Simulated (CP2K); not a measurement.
# HF/3-21G run of C5H6 (cyclopentadiene)

What is the vertical singlet–triplet gap of C5H6 (cyclopentadiene) at HF/3-21G? 

Program for the calculation: CP2K 2026.2.

6 further runs of the same task are left out: 3 that didn't finish, 3 set aside as unsound or not needed.

**The experiment to reproduce.**

From NIST CCCBDB, for the gas: dipole moment 0.42 D.

How close the calculation comes is told below.

### Step 1. Starting point

C5H6: 11 atoms, total charge 0, spin state singlet. SMILES: `C1=CCC=C1`. The coordinates come from a PBE0-D4/def2-TZVP relaxation.

Bond lengths: C1–C2 1.342 Å, C2–C3 1.493 Å, C3–C4 1.493 Å, C1–C5 1.460 Å, C4–C5 1.342 Å, C1–H6 1.082 Å, C2–H7 1.081 Å, C3–H8 1.098 Å, C3–H9 1.098 Å, C4–H10 1.081 Å, C5–H11 1.082 Å. Some angles: C1–C2–C3 109.1°, C2–C1–C5 109.2°, C2–C3–C4 103.4°, C3–C4–C5 109.1°, C1–C5–C4 109.2°, C1–C2–H7 126.8°, C3–C2–H7 124.1°, C2–C1–H6 126.1°, C5–C1–H6 124.7°, C2–C3–H8 112.0°.

### Step 2. The energy at HF/3-21G

The input, job.inp:

```
&GLOBAL
 PROJECT_NAME job
 RUN_TYPE ENERGY
 PRINT_LEVEL MEDIUM
&END

&FORCE_EVAL
 METHOD Quickstep
 &DFT
  BASIS_SET_FILE_NAME ./3_21g.basis
  POTENTIAL_FILE_NAME POTENTIAL
  CHARGE 0
  MULTIPLICITY 1
  &QS
   METHOD GAPW
   EPS_DEFAULT 1.0E-10
  &END
  &MGRID
   CUTOFF 280
   REL_CUTOFF 50
   NGRIDS 4
  &END
  &POISSON
   PERIODIC NONE
   POISSON_SOLVER MULTIPOLE
  &END
  &SCF
   SCF_GUESS ATOMIC
   EPS_SCF 1.0E-07
   MAX_SCF 100
   ADDED_MOS 3
   &DIAGONALIZATION
    ALGORITHM STANDARD
   &END
   &MIXING
    METHOD DIRECT_P_MIXING
    ALPHA 0.4
   &END
  &END
  &XC
   &XC_FUNCTIONAL NONE
   &END
   &HF
    FRACTION 1
    &SCREENING
     EPS_SCHWARZ 1.0E-10
     SCREEN_ON_INITIAL_P F
    &END
    &INTERACTION_POTENTIAL
     POTENTIAL_TYPE COULOMB
    &END
    &MEMORY
     MAX_MEMORY 1050
    &END
   &END
  &END
  ! extra output
  &PRINT
   &MOMENTS
    PERIODIC F
    REFERENCE COM
    MAX_MOMENT 1
   &END
   &MO ON
    ENERGIES T
    OCCUPATION_NUMBERS T
    NDIGITS 6
    &EACH
     QS_SCF 0
    &END
    ADD_LAST NUMERIC
   &END
   &LOWDIN ON
   &END
   &HIRSHFELD OFF
   &END
  &END
 &END
 ! structure
 &SUBSYS
  ! box in angstrom
  &CELL
   ABC [angstrom] 11.1 9.3 11.2
   PERIODIC NONE
  &END
  &COORD
   SCALED T
   C    0.40450901   0.58211828   0.49637946
   C    0.44621171   0.53693548   0.60241518
   C    0.57450000   0.49175269   0.58879018
   C    0.59971622   0.51786022   0.45970089
   C    0.50013964   0.57026882   0.40748661
   H    0.31454505   0.62137634   0.47828125
   H    0.39690541   0.53274194   0.68560268
   H    0.58796847   0.37862366   0.61345089
   H    0.63486937   0.55389247   0.64684375
   H    0.68545495   0.49687097   0.41732589
   H    0.49084234   0.59952688   0.31439732
  &END
  &KIND C
   BASIS_SET 3-21G
   POTENTIAL ALL
   LEBEDEV_GRID 194
   RADIAL_GRID 100
  &END
  &KIND H
   BASIS_SET 3-21G
   POTENTIAL ALL
   LEBEDEV_GRID 194
   RADIAL_GRID 100
  &END
 &END
&END
```

Launch:

```console
$ OMP_NUM_THREADS=1 cp2k.psmp -i job.inp > job.out 2>&1
```

The log of the run:

```text
CP2K| version string:                                       CP2K version 2026.2
 CP2K| Input file name                                                   job.inp

 GLOBAL| Basis set file name                                       ./3_21g.basis
 GLOBAL| Potential file name                                           POTENTIAL
 GLOBAL| Coordinate file name                                      __STD_INPUT__
 GLOBAL| Method name                                                        CP2K
 GLOBAL| Project name                                                        job
 GLOBAL| Run type                                                         ENERGY
 GLOBAL| FFT library                                                       FFTW3
 GLOBAL| Diagonalization library                                       ScaLAPACK
 GLOBAL| Global print level                                               MEDIUM
 GLOBAL| Total number of message passing processes                             1
 GLOBAL| Number of threads for this process                                    1
 GLOBAL| CPU model name                          Intel(R) Xeon(R) Platinum 8488C

 CELL| Volume [angstrom^3]:                                          1156.176000
 CELL| Vector a [angstrom]:      11.100     0.000     0.000   |a| =    11.100000
 CELL| Vector b [angstrom]:       0.000     9.300     0.000   |b| =     9.300000
 CELL| Vector c [angstrom]:       0.000     0.000    11.200   |c| =    11.200000
 CELL| Angle (b,c), alpha [degree]:                                    90.000000
 CELL| Angle (a,c), beta  [degree]:                                    90.000000
 CELL| Angle (a,b), gamma [degree]:                                    90.000000
 CELL| Numerically orthorhombic:                                             YES
 CELL| Periodicity                                                          NONE

 GENERATE|  Preliminary Number of Bonds generated:                             0
 GENERATE|  Achieved consistency in connectivity generation.

 PW_GRID| Information for grid number                                          1
 PW_GRID| Cutoff [a.u.]                                                     25.4
 PW_GRID| spherical cutoff:                                                   NO
 PW_GRID|   Bounds   1              0      49                Points:          50
 PW_GRID|   Bounds   2              0      49                Points:          50
 PW_GRID|   Bounds   3              0      49                Points:          50
 PW_GRID| Volume element (a.u.^3)  0.6242E-01     Volume (a.u.^3)      7802.2625
 PW_GRID| Grid span                                                    HALFSPACE

 DFT| Spin restricted Kohn-Sham (RKS) calculation                            RKS
 DFT| Multiplicity                                                             1
 DFT| Number of spin states                                                    1
 DFT| Charge                                                                   0
 DFT| Self-interaction correction (SIC)                                       NO
 DFT| Cutoffs: density                                              1.000000E-10
 DFT|          gradient                                             1.000000E-10
 DFT|          tau                                                  1.000000E-10
 DFT|          cutoff_smoothing_range                               0.000000E+00
 DFT| XC density smoothing                                                  NONE
 DFT| XC derivatives                                                          PW

 FUNCTIONAL| NO EXCHANGE-CORRELATION FUNCTIONAL USED.

[... 170 lines left out ...]
  Step     Update method      Time    Convergence         Total energy    Change
[... 1 line left out ...]
  Decoupling Energy:                                              -0.0000017659
[... 2 lines left out ...]
  Decoupling Energy:                                               0.0000028772
[... 1 line left out ...]
  Decoupling Energy:                                               0.0000041380
[... 1 line left out ...]
  Decoupling Energy:                                               0.0000032208
[... 1 line left out ...]
  Decoupling Energy:                                               0.0000019138
[... 1 line left out ...]
  Decoupling Energy:                                               0.0000007762
[... 1 line left out ...]
  Decoupling Energy:                                              -0.0000023358
[... 1 line left out ...]
  Decoupling Energy:                                              -0.0000023710
     8 DIIS/Diag.  0.38E-03    0.4     0.00044687      -191.7172058929 -3.29E-06
  Decoupling Energy:                                              -0.0000024107
     9 DIIS/Diag.  0.34E-03    0.4     0.00021825      -191.7172060663 -1.73E-07
  Decoupling Energy:                                              -0.0000023990
    10 DIIS/Diag.  0.16E-03    0.5     0.00010596      -191.7172062125 -1.46E-07
  Decoupling Energy:                                              -0.0000023918
    11 DIIS/Diag.  0.43E-04    0.5     0.00005207      -191.7172062805 -6.79E-08
  Decoupling Energy:                                              -0.0000023934
    12 DIIS/Diag.  0.56E-05    0.4     0.00000339      -191.7172062834 -2.93E-09
  Decoupling Energy:                                              -0.0000023919
    13 DIIS/Diag.  0.21E-05    0.4     0.00000091      -191.7172062834 -6.32E-11
  Decoupling Energy:                                              -0.0000023921
    14 DIIS/Diag.  0.58E-06    0.4     0.00000046      -191.7172062835 -6.31E-12
  Decoupling Energy:                                              -0.0000023920
    15 DIIS/Diag.  0.13E-06    0.4     0.00000016      -191.7172062835 -1.34E-12
  Decoupling Energy:                                              -0.0000023920
    16 DIIS/Diag.  0.24E-07    0.4     0.00000002      -191.7172062835 -3.13E-13

  *** SCF run converged in    16 steps ***

  Electronic density on regular grids:        -26.3124324431        9.6875675569
  Core density on regular grids:                5.9999999994      -30.0000000006
  Hard and soft densities (Lebedev):          -45.0522066917      -35.3646494578
  Total Rho_soft + Rho1_hard - Rho1_soft      -35.9999896771
  Total charge density (r-space):             -29.9999896777
  Total Rho_soft + Rho0_soft (g-space):         0.0000102550

  Overlap energy of the core charge distribution:               0.00001408396429
  Self energy of the core charge distribution:               -154.02657684847242
  Core Hamiltonian energy:                                    -32.88662500407067
  Hartree energy:                                              63.77651859594273
  Exchange-correlation energy:                                  0.00000000000000
  Hartree-Fock Exchange energy:                               -27.92595728338115

  GAPW| Exc from hard and soft atomic rho1:                     0.00000000000000
  GAPW| local Eh = 1 center integrals:                        -40.65457982743741

  Total energy:                                              -191.71720628345460

 MO| EIGENVALUES AND OCCUPATION NUMBERS
 MO|
 MO|  Index      Eigenvalue [a.u.]        Eigenvalue [eV]             Occupation
 MO|      1             -11.170724            -303.970865               2.000000
 MO|      2             -11.169064            -303.925685               2.000000
 MO|      3             -11.168693            -303.915583               2.000000
[... 17 lines of this table left out ...]
 MO|     21               0.282657               7.691500               0.000000
 MO| Sum:                                                              36.000000
 MO| E(Fermi):           -0.306928 a.u.         -8.351930 eV
 MO| Band gap:            0.444364 a.u.         12.091771 eV

 !-----------------------------------------------------------------------------!
                     Mulliken Population Analysis

 #  Atom  Element  Kind  Atomic population                           Net charge
       1     C        1          6.242189                             -0.242189
       2     C        1          6.214227                             -0.214227
       3     C        1          6.497604                             -0.497604
[... 7 lines of this table left out ...]
      11     H        2          0.768317                              0.231683
 # Total charge                             36.000000                  0.000000

 !-----------------------------------------------------------------------------!

 LOWDIN POPULATION ANALYSIS

 #  Atom  Element  Kind  Atomic population                           Net charge
       1     C        1          6.117689                             -0.117689
       2     C        1          6.113073                             -0.113073
       3     C        1          6.176318                             -0.176318
[... 7 lines of this table left out ...]
      11     H        2          0.899324                              0.100676
 # Total charge                             36.000000                 -0.000000

 ELECTRIC/MAGNETIC MOMENTS
  Reference Point [Bohr]             10.61892709      9.47153893     10.84341923
  Charges
    Electronic=    -36.00000000    Core=    36.00000000    Total=     0.00000000
  Dipoles are based on the traditional operator.
  Dipole moment [Debye]
    X=  0.2818014E+00 Y= -0.1681857E+00 Z=  0.3173634E+00  Total=      0.4565281

 ENERGY| Total FORCE_EVAL ( QS ) energy [hartree]           -191.717206283454601

 MEMORY| Estimated peak process memory [MiB]                                 670

 -------------------------------------------------------------------------------
 ----                             MULTIGRID INFO                            ----
 -------------------------------------------------------------------------------
 count for grid        1:            697          cutoff [a.u.]          140.00
 count for grid        2:            311          cutoff [a.u.]           46.67
 count for grid        3:            102          cutoff [a.u.]           15.56
 count for grid        4:             12          cutoff [a.u.]            5.19
 total gridlevel count  :           1122

 -------------------------------------------------------------------------------
 -                                                                             -
 -                                T I M I N G                                  -
 -                                                                             -
 -------------------------------------------------------------------------------
 SUBROUTINE                       CALLS  ASD         SELF TIME        TOTAL TIME
                                MAXIMUM       AVERAGE  MAXIMUM  AVERAGE  MAXIMUM
 CP2K                                 1  1.0    0.018    0.018    7.850    7.850
 qs_energies                          1  2.0    0.000    0.000    7.507    7.507
 scf_env_do_scf                       1  3.0    0.000    0.000    7.230    7.230
 scf_env_do_scf_inner_loop           16  4.0    0.001    0.001    7.230    7.230
 qs_ks_update_qs_env                 16  5.0    0.000    0.000    5.113    5.113
 rebuild_ks_matrix                   16  6.0    0.000    0.000    5.112    5.112
 qs_ks_build_kohn_sham_matrix        16  7.0    0.004    0.004    5.112    5.112
 fft_wrap_pw1pw2                    182  9.3    0.004    0.004    4.407    4.407
 fft_wrap_pw1pw2_140                 83 10.1    0.125    0.125    4.137    4.137
 fft3d_s                            183 11.3    2.274    2.274    2.291    2.291
 qs_rho_update_rho_low               17  5.0    0.000    0.000    2.245    2.245
 calculate_rho_elec                  17  6.0    0.062    0.062    2.238    2.238
 density_rs2pw                       17  7.0    0.001    0.001    1.983    1.983
 pw_gather_s                        101 10.8    1.252    1.252    1.252    1.252
 sum_up_and_integrate                16  8.0    0.000    0.000    1.171    1.171
 -------------------------------------------------------------------------------

 -------------------------------------------------------------------------------
```

It took 9 s on 1 thread of Intel Xeon Platinum 8488C (Sapphire Rapids), shared host; peak memory 0.65 GiB.

(Continued in part 2 of 2.)
